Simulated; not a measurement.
# 1T (CdI2-type) TiSe2 (undistorted form, which takes a superstructure on cooling)

Method: r²SCANh (PAW).

Settings: plane-wave cutoff 520 eV, 9×9×6 k mesh (along the axes of the cell as run), Fermi–Dirac smearing 0.05 eV, no spin polarisation, scalar-relativistic PAW data made under PBE.

Cell: relaxed at this level.

For 1T (CdI2-type) TiSe2 (undistorted form, which takes a superstructure on cooling), the equilibrium lattice constant a comes out as 3.565 Å and the lattice parameter c is 6.319 Å.

Measured, for comparison: lattice constant a 3.536 Å (temperature not stated, not corrected to a static lattice; as tabulated in Björkman (2014), arXiv:1406.2436); lattice parameter c 5.996 Å (temperature not stated, zero-point anharmonic expansion removed (computed with revB86b-DF2); no thermal correction; as tabulated in Björkman (2014), arXiv:1406.2436). Computed (rounded) less measured: lattice constant a +0.8 %, lattice parameter c +5.4 %.

Note: the cell comes from a level without a dispersion term, which matters for the spacing of layers, chains or molecules; the cell has widely spaced layers and the level no dispersion term, so their spacing and the moduli can rest on weak binding.

It cost very roughly 120 core-minutes of CPU time.
